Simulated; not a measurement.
CeO2 (fluorite): measured values beside static-lattice DFT from the program (plane waves, PAW), each functional on its own relaxed cell.

Basis and source of the measured values:
- a, V: 0 K or low temperature; 0 K; extrapolated to 0 K; as given in arXiv:2411.06536
- B₀: room temperature; as given in High Pressure Brillouin Spectroscopy and X-ray Diffraction of Cerium Dioxide, PMC8269805
- ε∞: temperature not stated; as given in Toward a consistent prediction of defect chemistry in CeO2 (PMC9835833)
- C11, C12, C44: temperature not stated; as given in Atomistic and experimental study on thermal conductivity of bulk and porous cerium dioxide (PMC6474893)
- ΔH_f: room temperature; 298 K; as given in CRC Handbook of Chemistry and Physics, Standard Thermodynamic Properties of Chemical Substances

```csv
quantity,measured,LDA,PBE,PBEsol,r²SCAN
a (Å),5.391,5.359,5.464,…,5.437
V (Å³/atom),13.06,12.82,13.60,…,13.40
B₀ (GPa),220,206,174,…,191
ε∞,5.31,7.72,7.86,…,6.94
C11 (GPa),403,377,333,…,364
C12 (GPa),105,121,94.7,…,106
C44 (GPa),60.0,67.9,48.7,…,55.2
ΔH_f (eV/atom),-3.76,-3.58,-3.41,…,-3.69
```

Task: What belongs in the gaps?

Result: 
- a (Å), PBEsol: 5.398
- V (Å³/atom), PBEsol: 13.11
- B₀ (GPa), PBEsol: 192
- ε∞, PBEsol: 7.77
- C11 (GPa), PBEsol: 358
- C12 (GPa), PBEsol: 109
- C44 (GPa), PBEsol: 59.2
- ΔH_f (eV/atom), PBEsol: -3.46

Where the basis is not the static lattice, differences also hold thermal and zero-point effects, which the calculations leave out.

Caveat: the 4f shell of Ce is formally empty in CeO2, so a state without moments is the expected one. Began spin-polarised and lost the moments: CeO2, fluorite with PBE; CeO2, fluorite with r²SCAN. Elemental Ce, from which ΔH_f counts, does hold 4f electrons, and these can settle in a state that is not the lowest. All cells were relaxed under the symmetry of their starts (and spin orders); stability against distortions was not tested throughout. Rows with no word on spin ran without spin polarisation. No Hubbard U is applied. Spin–orbit coupling is left out wherever it is not named.

Potentials: the later of the program's two PAW sets.

The program is a plane-wave DFT code.

Computed formation energies count from the lowest solids of the elements computed at the same level, not from gases; the measured one counts from O₂ gas.
